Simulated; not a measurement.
# CHAlN+ (singlet): one geometry, many settings

Aim: run CHAlN+ (singlet) at one geometry under a spread of methods and options, and see what each costs and gives.

Method: the settings change from run to run; program: unnamed code, Gaussian basis.

17 further runs of the same task are left out: 3 that didn't finish, 14 set aside as unsound or not needed. Runs told in other sessions of the task aren't counted.

## (1) The geometry

The geometry is a PBE0/def2-TZVP stationary point (not a proven minimum) of the parent state, kept for this charge and spin.

4 atoms, charge 1, spin multiplicity 1.

Atoms are counted from 1 here; the program's logs count them from 0.

Bond lengths: Al1–C2 2.001 Å, C2–N3 1.208 Å, N3–H4 1.022 Å. Angles: Al1–C2–N3 172.8°, C2–N3–H4 124.4°.

## (2) BCCD on RHF/cc-pVDZ

Contents of in.yaml:

```yaml
crystal:
  periodic: [false, false, false]
  atoms:
    - {symbol: Al, position_ang: [-0.000010, -0.130819, 2.269156]}
    - {symbol: C, position_ang: [0.000100, -0.117705, 0.267760]}
    - {symbol: N, position_ang: [-0.000031, -0.260415, -0.931731]}
    - {symbol: H, position_ang: [-0.000059, 0.508939, -1.605185]}
basis:
  gaussian: {orbitals: cc-pVDZ}
total_charge: 1
magnetization: {spin_polarized: false}
correlation: {method: bccd, electrons: outside_noble_gas}
```

Launch:

```console
> dft run in.yaml --threads 1 --pin off --events-out ev --progress --plain --max-ram 2393MiB
```

Output:

```text
Functional definition: HF
  name "HF"
  cite "Fock, Z. Phys. 61, 126 (1930) doi:10.1007/BF01340294"
  parent pbe
  exchange = exact_x
  correlation = 0
496 factors; integrals over basis functions are off by at most 1.5e-3 eV
mean field evaluation 1: about -9098.8505 eV, gradient 4.0e1 eV
mean field evaluation 2: about -9098.8524 eV, gradient 4.0e1 eV
mean field evaluation 4: about -9102.4848 eV, gradient 5.0e0 eV
mean field evaluation 8: about -9102.5827 eV, gradient 2.2e-1 eV
mean field evaluation 16: about -9102.5618 eV, gradient 1.3e0 eV
mean field evaluation 32: about -9096.0751 eV, gradient 1.5e-2 eV
mean field -9102.58364075 eV, -334.5137788448 hartree, gradient 3.3e-6 eV, S^2 0.000000; 0 other end points of the search recorded, 0 dependent functions left out; unrestricted orbitals would lower it
7 core orbitals not correlated: weight in the atoms' cores, before any rotation towards them, 1.000 or more for the frozen orbitals, at most 0.000 for the correlated occupied ones
reference -9102.58364075 eV, -334.5137788448 hartree; 6, 6 occupied and 38, 38 virtual orbitals, 496 factors
second order -8.68663147 eV of doubles, -0.00000000 eV of singles
cycle   1  -8.75128419 eV  change   -6.5e-2 eV  update   1.2e-1
cycle   2  -9.14493616 eV  change   -3.9e-1 eV  update   5.3e-2
cycle   3  -9.31637545 eV  change   -1.7e-1 eV  update   3.2e-2
cycle   4  -9.31748244 eV  change   -1.1e-3 eV  update   1.1e-2
cycle   5  -9.31584995 eV  change    1.6e-3 eV  update   4.2e-3
cycle   6  -9.31699885 eV  change   -1.1e-3 eV  update   1.7e-3
cycle   7  -9.31535146 eV  change    1.6e-3 eV  update   7.7e-4
cycle   8  -9.31496553 eV  change    3.9e-4 eV  update   3.8e-4
cycle   9  -9.31504809 eV  change   -8.3e-5 eV  update   1.6e-4
cycle  10  -9.31497811 eV  change    7.0e-5 eV  update   8.8e-5
cycle  11  -9.31506659 eV  change   -8.8e-5 eV  update   3.8e-5
cycle  12  -9.31507709 eV  change   -1.1e-5 eV  update   1.2e-5
cycle  13  -9.31508403 eV  change   -6.9e-6 eV  update   5.2e-6
Total energy: -9111.89872478 eV, -334.8561018690 hartree
```

Wall time 0.91 s (1 thread of Arm Neoverse V1, shared host).

From the report: correlation -9.3151 eV; largest double amplitude 0.09.

## (3) BCCD(T) on RHF/cc-pVDZ

Changes to in.yaml since step 2:

```diff
@@ -11,2 +11,3 @@
 magnetization: {spin_polarized: false}
-correlation: {method: bccd, electrons: outside_noble_gas}
+correlation: {method: bccd_t, electrons: outside_noble_gas}
+scf: {omitted_lower_state_checks: [cluster_reference]}
```

Launched as before.

Output:

```text
Functional definition: HF
  name "HF"
  cite "Fock, Z. Phys. 61, 126 (1930) doi:10.1007/BF01340294"
  parent pbe
  exchange = exact_x
  correlation = 0
these checks for a lower state are left out or cut short: cluster_reference
496 factors; integrals over basis functions are off by at most 1.5e-3 eV
mean field evaluation 1: about -9098.8505 eV, gradient 4.0e1 eV
mean field evaluation 2: about -9098.8524 eV, gradient 4.0e1 eV
mean field evaluation 4: about -9102.4848 eV, gradient 5.0e0 eV
mean field evaluation 8: about -9102.5827 eV, gradient 2.2e-1 eV
mean field -9102.58364075 eV, -334.5137788448 hartree, gradient 3.3e-6 eV, S^2 0.000000; 0 other end points of the search recorded, 0 dependent functions left out; unrestricted orbitals would lower it
7 core orbitals not correlated: weight in the atoms' cores, before any rotation towards them, 1.000 or more for the frozen orbitals, at most 0.000 for the correlated occupied ones
reference -9102.58364075 eV, -334.5137788448 hartree; 6, 6 occupied and 38, 38 virtual orbitals, 496 factors
second order -8.68663147 eV of doubles, -0.00000000 eV of singles
cycle   1  -8.75128419 eV  change   -6.5e-2 eV  update   1.2e-1
cycle   2  -9.14493616 eV  change   -3.9e-1 eV  update   5.3e-2
cycle   3  -9.31637545 eV  change   -1.7e-1 eV  update   3.2e-2
cycle   4  -9.31748244 eV  change   -1.1e-3 eV  update   1.1e-2
cycle   5  -9.31584995 eV  change    1.6e-3 eV  update   4.2e-3
cycle   6  -9.31699885 eV  change   -1.1e-3 eV  update   1.7e-3
cycle   7  -9.31535146 eV  change    1.6e-3 eV  update   7.7e-4
cycle   8  -9.31496553 eV  change    3.9e-4 eV  update   3.8e-4
cycle   9  -9.31504809 eV  change   -8.3e-5 eV  update   1.6e-4
cycle  10  -9.31497811 eV  change    7.0e-5 eV  update   8.8e-5
cycle  11  -9.31506659 eV  change   -8.8e-5 eV  update   3.8e-5
cycle  12  -9.31507709 eV  change   -1.1e-5 eV  update   1.2e-5
cycle  13  -9.31508403 eV  change   -6.9e-6 eV  update   5.2e-6
perturbative correction -0.45333939 eV, -0.0166599155 hartree
Total energy: -9112.35206418 eV, -334.8727617845 hartree
Checks for a lower state left out: cluster_reference
```

It took 0.84 s on 1 thread of Arm Neoverse V1, shared host.

From the report: correlation -9.7684 eV; largest double amplitude 0.09.

## (4) HF/cc-pVDZ

Changes to in.yaml since step 3:

```diff
@@ -10,4 +10,5 @@
 total_charge: 1
-magnetization: {spin_polarized: false}
-correlation: {method: bccd_t, electrons: outside_noble_gas}
-scf: {omitted_lower_state_checks: [cluster_reference]}
+magnetization: {spin_polarized: true, initial_magnetization: 0}
+hamiltonian: {xc: hf}
+scf: {lower_state_search: full}
+output: {orbitals: {seedname: orbitals}}
```

Launched as before.

Output:

```text
Functional definition: HF
  name "HF"
  cite "Fock, Z. Phys. 61, 126 (1930) doi:10.1007/BF01340294"
  parent pbe
  exchange = exact_x
  correlation = 0
496 factors; integrals over basis functions are off by at most 1.5e-3 eV
mean field evaluation 1: about -9098.8505 eV, gradient 2.8e1 eV
mean field evaluation 2: about -9098.8524 eV, gradient 2.8e1 eV
mean field evaluation 4: about -9102.4848 eV, gradient 3.6e0 eV
mean field evaluation 8: about -9102.5827 eV, gradient 1.5e-1 eV
mean field evaluation 16: about -9102.5918 eV, gradient 3.4e-1 eV
mean field evaluation 32: about -9102.6010 eV, gradient 1.6e-1 eV
mean field evaluation 64: about -9102.5962 eV, gradient 1.8e-1 eV
mean field evaluation 96: about -9102.6206 eV, gradient 9.4e-2 eV
mean field evaluation 128: about -9102.5976 eV, gradient 3.8e-1 eV
mean field evaluation 160: about -9102.6174 eV, gradient 6.1e-2 eV
mean field evaluation 192: about -9096.0265 eV, gradient 2.8e1 eV
mean field evaluation 224: about -9101.7028 eV, gradient 5.0e0 eV
mean field -9102.62240514 eV, -334.5152034100 hartree, gradient 1.0e-5 eV, S^2 0.290383; 5 other end points of the search recorded, 0 dependent functions left out
reference -9102.62240514 eV, -334.5152034100 hartree; 13, 13 occupied and 38, 38 virtual orbitals, 496 factors
Total energy: -9102.62240514 eV, -334.5152034100 hartree
```

Run time: 2.3 s. Hardware: 1 thread of Arm Neoverse V1, shared host.

From the report: ⟨S²⟩ of the determinant 0.290 (pure singlet: 0.00).

## (5) MP2 on RHF/def2-SVPD

Contents of in.yaml:

```yaml
crystal:
  periodic: [false, false, false]
  atoms:
    - {symbol: Al, position_ang: [-0.000010, -0.130819, 2.269156]}
    - {symbol: C, position_ang: [0.000100, -0.117705, 0.267760]}
    - {symbol: N, position_ang: [-0.000031, -0.260415, -0.931731]}
    - {symbol: H, position_ang: [-0.000059, 0.508939, -1.605185]}
basis:
  gaussian: {orbitals: def2-SVPD}
total_charge: 1
magnetization: {spin_polarized: false}
correlation: {method: mp2, electrons: outside_noble_gas}
scf: {lower_state_search: off}
```

Same command.

Output:

```text
Functional definition: HF
  name "HF"
  cite "Fock, Z. Phys. 61, 126 (1930) doi:10.1007/BF01340294"
  parent pbe
  exchange = exact_x
  correlation = 0
these checks for a lower state are left out or cut short: stability, starts, cluster_reference, orbital_swaps, neighbouring_geometries, increment
689 factors; integrals over basis functions are off by at most 1.0e-3 eV
mean field evaluation 1: about -9094.0209 eV, gradient 4.1e1 eV
mean field evaluation 2: about -9094.0258 eV, gradient 4.1e1 eV
mean field evaluation 4: about -9098.1161 eV, gradient 5.4e0 eV
mean field evaluation 8: about -9098.2550 eV, gradient 2.8e-1 eV
mean field -9098.25681725 eV, -334.3547710141 hartree, gradient 3.6e-6 eV, S^2 0.000000; 0 other end points of the search recorded, 0 dependent functions left out
7 core orbitals not correlated: weight in the atoms' cores, before any rotation towards them, 1.000 or more for the frozen orbitals, at most 0.000 for the correlated occupied ones
reference -9098.25681725 eV, -334.3547710141 hartree; 6, 6 occupied and 59, 59 virtual orbitals, 689 factors
second order -8.98546182 eV of doubles, -0.00000000 eV of singles
Total energy: -9107.24227908 eV, -334.6849806456 hartree
Checks for a lower state left out: stability, starts, cluster_reference, orbital_swaps, neighbouring_geometries, increment
```

It took 0.42 s on 1 thread of Arm Neoverse V1, shared host.

## (6) HF/6-31G*

Changes to in.yaml since step 5:

```diff
@@ -8,6 +8,7 @@
 basis:
-  gaussian: {orbitals: def2-SVPD}
+  gaussian: {orbitals: "6-31G*", point_charges: [{charge: -1.00, position_ang: [3.391, 0.787, 0.206]}]}
 total_charge: 1
 magnetization: {spin_polarized: false}
-correlation: {method: mp2, electrons: outside_noble_gas}
-scf: {lower_state_search: off}
+hamiltonian: {xc: hf}
+accuracy: high
+output: {orbitals: {seedname: orbitals}}
```

The command is unchanged.

Output:

```text
Functional definition: HF
  name "HF"
  cite "Fock, Z. Phys. 61, 126 (1930) doi:10.1007/BF01340294"
  parent pbe
  exchange = exact_x
  correlation = 0
976 factors; integrals over basis functions are off by at most 3.3e-9 eV
mean field evaluation 1: about -9102.2618 eV, gradient 4.0e1 eV
mean field evaluation 2: about -9102.2656 eV, gradient 4.0e1 eV
mean field evaluation 4: about -9105.8274 eV, gradient 4.9e0 eV
mean field evaluation 8: about -9105.9108 eV, gradient 2.1e-1 eV
mean field -9105.91161649 eV, -334.6360796975 hartree, gradient 3.9e-8 eV, S^2 0.000000; 0 other end points of the search recorded, 0 dependent functions left out
reference -9105.91161649 eV, -334.6360796975 hartree; 13, 13 occupied and 38, 38 virtual orbitals, 976 factors
Total energy: -9105.91161649 eV, -334.6360796975 hartree
```

It took 0.63 s on 1 thread of Arm Neoverse V1, shared host.

## (7) CCSD(T) on RHF/cc-pVDZ

Changes to in.yaml since step 6:

```diff
@@ -8,7 +8,6 @@
 basis:
-  gaussian: {orbitals: "6-31G*", point_charges: [{charge: -1.00, position_ang: [3.391, 0.787, 0.206]}]}
+  gaussian: {orbitals: cc-pVDZ}
 total_charge: 1
 magnetization: {spin_polarized: false}
-hamiltonian: {xc: hf}
-accuracy: high
-output: {orbitals: {seedname: orbitals}}
+correlation: {method: ccsd_t, electrons: outside_noble_gas}
+scf: {lower_state_search: off}
```

Same command.

Output:

```text
Functional definition: HF
  name "HF"
  cite "Fock, Z. Phys. 61, 126 (1930) doi:10.1007/BF01340294"
  parent pbe
  exchange = exact_x
  correlation = 0
these checks for a lower state are left out or cut short: stability, starts, cluster_reference, orbital_swaps, neighbouring_geometries, increment
496 factors; integrals over basis functions are off by at most 1.5e-3 eV
mean field evaluation 1: about -9098.8505 eV, gradient 4.0e1 eV
mean field evaluation 2: about -9098.8524 eV, gradient 4.0e1 eV
mean field evaluation 4: about -9102.4848 eV, gradient 5.0e0 eV
mean field evaluation 8: about -9102.5827 eV, gradient 2.2e-1 eV
mean field -9102.58364075 eV, -334.5137788448 hartree, gradient 3.3e-6 eV, S^2 0.000000; 0 other end points of the search recorded, 0 dependent functions left out
7 core orbitals not correlated: weight in the atoms' cores, before any rotation towards them, 1.000 or more for the frozen orbitals, at most 0.000 for the correlated occupied ones
reference -9102.58364075 eV, -334.5137788448 hartree; 6, 6 occupied and 38, 38 virtual orbitals, 496 factors
second order -8.68663147 eV of doubles, -0.00000000 eV of singles
cycle   1  -8.75714733 eV  change   -7.1e-2 eV  update   1.2e-1
cycle   2  -9.19734458 eV  change   -4.4e-1 eV  update   4.5e-2
cycle   3  -9.35659088 eV  change   -1.6e-1 eV  update   2.7e-2
cycle   4  -9.34896885 eV  change    7.6e-3 eV  update   7.2e-3
cycle   5  -9.35481640 eV  change   -5.8e-3 eV  update   3.2e-3
cycle   6  -9.35435884 eV  change    4.6e-4 eV  update   1.3e-3
cycle   7  -9.35399881 eV  change    3.6e-4 eV  update   6.1e-4
cycle   8  -9.35413127 eV  change   -1.3e-4 eV  update   3.3e-4
cycle   9  -9.35415824 eV  change   -2.7e-5 eV  update   1.5e-4
cycle  10  -9.35411232 eV  change    4.6e-5 eV  update   7.0e-5
cycle  11  -9.35415651 eV  change   -4.4e-5 eV  update   2.1e-5
cycle  12  -9.35414564 eV  change    1.1e-5 eV  update   7.2e-6
perturbative correction -0.41424104 eV, -0.0152230774 hartree
Total energy: -9112.35202743 eV, -334.8727604340 hartree
Checks for a lower state left out: stability, starts, cluster_reference, orbital_swaps, neighbouring_geometries, increment
```

Wall time 0.6 s (1 thread of Arm Neoverse V1, shared host).

From the report: correlation -9.7684 eV; T1 0.025; largest double amplitude 0.09.

## (8) BCCD(T) on UHF/STO-3G

Changes to in.yaml since step 7:

```diff
@@ -8,6 +8,6 @@
 basis:
-  gaussian: {orbitals: cc-pVDZ}
+  gaussian: {orbitals: STO-3G}
 total_charge: 1
-magnetization: {spin_polarized: false}
-correlation: {method: ccsd_t, electrons: outside_noble_gas}
+magnetization: {spin_polarized: true, initial_magnetization: 0}
+correlation: {method: bccd_t, electrons: all}
 scf: {lower_state_search: off}
```

The command is unchanged.

Output:

```text
Functional definition: HF
  name "HF"
  cite "Fock, Z. Phys. 61, 126 (1930) doi:10.1007/BF01340294"
  parent pbe
  exchange = exact_x
  correlation = 0
these checks for a lower state are left out or cut short: stability, starts, cluster_reference, orbital_swaps, neighbouring_geometries, increment
240 factors; integrals over basis functions are off by at most 5.5e-5 eV
mean field evaluation 1: about -8991.4195 eV, gradient 1.9e1 eV
mean field evaluation 2: about -8991.4462 eV, gradient 1.9e1 eV
mean field evaluation 4: about -8993.6122 eV, gradient 1.3e0 eV
mean field evaluation 8: about -8993.6333 eV, gradient 2.3e-2 eV
mean field -8993.63327499 eV, -330.5099267524 hartree, gradient 2.8e-6 eV, S^2 0.000000; 0 other end points of the search recorded, 0 dependent functions left out
reference -8993.63327499 eV, -330.5099267524 hartree; 13, 13 occupied and 7, 7 virtual orbitals, 240 factors
second order -4.94365329 eV of doubles, -0.00000000 eV of singles
cycle   1  -4.92384290 eV  change    2.0e-2 eV  update   1.3e-1
cycle   2  -5.31713315 eV  change   -3.9e-1 eV  update   6.4e-2
cycle   3  -5.51476882 eV  change   -2.0e-1 eV  update   3.0e-2
cycle   4  -5.52645474 eV  change   -1.2e-2 eV  update   8.5e-3
cycle   5  -5.53023012 eV  change   -3.8e-3 eV  update   3.7e-3
cycle   6  -5.52891522 eV  change    1.3e-3 eV  update   1.2e-3
cycle   7  -5.52851490 eV  change    4.0e-4 eV  update   4.0e-4
cycle   8  -5.52837024 eV  change    1.4e-4 eV  update   1.7e-4
cycle   9  -5.52829623 eV  change    7.4e-5 eV  update   6.4e-5
cycle  10  -5.52830212 eV  change   -5.9e-6 eV  update   2.5e-5
perturbative correction -0.21908308 eV, -0.0080511549 hartree
Total energy: -8999.38066020 eV, -330.7211392630 hartree
Checks for a lower state left out: stability, starts, cluster_reference, orbital_swaps, neighbouring_geometries, increment
```

Run time: 0.39 s. Hardware: 1 thread of Arm Neoverse V1, shared host.

From the report: ⟨S²⟩ of the determinant 0.000 (pure singlet: 0.00); correlation -5.7474 eV; largest double amplitude 0.11.

## (9) CISD/6-31G*

Changes to in.yaml since step 8:

```diff
@@ -8,6 +8,5 @@
 basis:
-  gaussian: {orbitals: STO-3G}
+  gaussian: {orbitals: "6-31G*"}
 total_charge: 1
-magnetization: {spin_polarized: true, initial_magnetization: 0}
-correlation: {method: bccd_t, electrons: all}
-scf: {lower_state_search: off}
+correlation: {active_space: {ras: {orbitals: [6, 0, 38], electrons: 12, max_holes: 2, max_particles: 2}, fixed_orbitals: true}}
+output: {forces: true}
```

Launched as before.

Output:

```text
Functional definition: HF
  name "HF"
  cite "Fock, Z. Phys. 61, 126 (1930) doi:10.1007/BF01340294"
  parent pbe
  exchange = exact_x
  correlation = 0
479 factors; integrals over basis functions are off by at most 7.9e-4 eV
mean field evaluation 1: about -9098.3566 eV, gradient 4.0e1 eV
mean field evaluation 2: about -9098.3603 eV, gradient 4.0e1 eV
mean field evaluation 4: about -9101.8530 eV, gradient 5.0e0 eV
mean field evaluation 8: about -9101.9430 eV, gradient 2.1e-1 eV
mean field -9101.94389852 eV, -334.4902687515 hartree, gradient 4.1e-6 eV, S^2 0.000000; 0 other end points of the search recorded, 0 dependent functions left out
reference -9101.94389852 eV, -334.4902687515 hartree; 13, 13 occupied and 38, 38 virtual orbitals, 479 factors
state -9110.26393135 eV, -334.7960243185 hartree
the calculation of the forces begins
Total energy: -9110.26393135 eV, -334.7960243185 hartree
Atom 0 at    -0.000010    -0.130819     2.269156 Å, force    -0.000155    -0.071007     3.185779 eV/Å
Atom 1 at     0.000100    -0.117705     0.267760 Å, force    -0.000318    -1.322623    -6.832683 eV/Å
Atom 2 at    -0.000031    -0.260415    -0.931731 Å, force     0.000589     2.122339     4.635761 eV/Å
Atom 3 at    -0.000059     0.508939    -1.605185 Å, force    -0.000116    -0.728708    -0.988858 eV/Å
Dipole moment:     0.000028     0.290128    -0.378640 e Å
```

Wall time 2.7 s (1 thread of Arm Neoverse V1, shared host).

From the report: 73,531 determinants.

## (10) HF/6-31G*

Changes to in.yaml since step 9:

```diff
@@ -10,3 +10,5 @@
 total_charge: 1
-correlation: {active_space: {ras: {orbitals: [6, 0, 38], electrons: 12, max_holes: 2, max_particles: 2}, fixed_orbitals: true}}
-output: {forces: true}
+magnetization: {spin_polarized: true, initial_magnetization: 0}
+hamiltonian: {xc: hf}
+accuracy: high
+output: {orbitals: {seedname: orbitals}}
```

Launched as before.

Output:

```text
Functional definition: HF
  name "HF"
  cite "Fock, Z. Phys. 61, 126 (1930) doi:10.1007/BF01340294"
  parent pbe
  exchange = exact_x
  correlation = 0
976 factors; integrals over basis functions are off by at most 3.3e-9 eV
mean field evaluation 1: about -9098.3213 eV, gradient 2.8e1 eV
mean field evaluation 2: about -9098.3755 eV, gradient 2.8e1 eV
mean field evaluation 4: about -9101.8489 eV, gradient 3.5e0 eV
mean field evaluation 8: about -9101.9430 eV, gradient 1.5e-1 eV
mean field evaluation 16: about -9101.9754 eV, gradient 3.4e-1 eV
mean field evaluation 32: about -9101.9870 eV, gradient 4.5e-5 eV
mean field evaluation 64: about -9101.8705 eV, gradient 9.6e-1 eV
mean field evaluation 96: about -9101.9384 eV, gradient 4.2e-1 eV
mean field evaluation 128: about -9101.6319 eV, gradient 2.9e0 eV
mean field evaluation 160: about -9101.9803 eV, gradient 9.7e-2 eV
mean field evaluation 192: about -9101.3738 eV, gradient 3.0e0 eV
mean field evaluation 224: about -9099.4268 eV, gradient 2.6e0 eV
mean field evaluation 256: about -9101.9439 eV, gradient 1.1e-6 eV
mean field -9101.98699287 eV, -334.4918524395 hartree, gradient 8.3e-8 eV, S^2 0.307928; 3 other end points of the search recorded, 0 dependent functions left out
reference -9101.98699287 eV, -334.4918524395 hartree; 13, 13 occupied and 38, 38 virtual orbitals, 976 factors
Total energy: -9101.98699287 eV, -334.4918524395 hartree
```

Run time: 3 s. Hardware: 1 thread of Arm Neoverse V1, shared host.

From the report: ⟨S²⟩ of the determinant 0.308 (pure singlet: 0.00).

## (11) All runs side by side

```csv
level,correlated,functions,energy (eV),time
BCCD on RHF/cc-pVDZ,outside noble gas,51,-9111.8987,0.91 s
BCCD(T) on RHF/cc-pVDZ,outside noble gas,51,-9112.3521,0.84 s
HF/cc-pVDZ,,51,-9102.6224,2.3 s
MP2 on RHF/def2-SVPD,outside noble gas,72,-9107.2423,0.42 s
HF/6-31G* (beside a point charge),,51,-9105.9116,0.63 s
CCSD(T) on RHF/cc-pVDZ,outside noble gas,51,-9112.3520,0.6 s
BCCD(T) on UHF/STO-3G,all,20,-8999.3807,0.39 s
CISD/6-31G*,outside noble gas,51,-9110.2639,2.7 s
HF/6-31G*,,51,-9101.9870,3 s
```

## (12) What came out

```
quantity                          value
    runs                              9
quickest  BCCD(T) on UHF/STO-3G, 0.39 s
 slowest                 HF/6-31G*, 3 s
```

Total energies in different bases, with other cores or another treatment of relativity can't be set against each other. HF/6-31G* took 8 times as long as BCCD(T) on UHF/STO-3G; the jobs differ in more than the method.
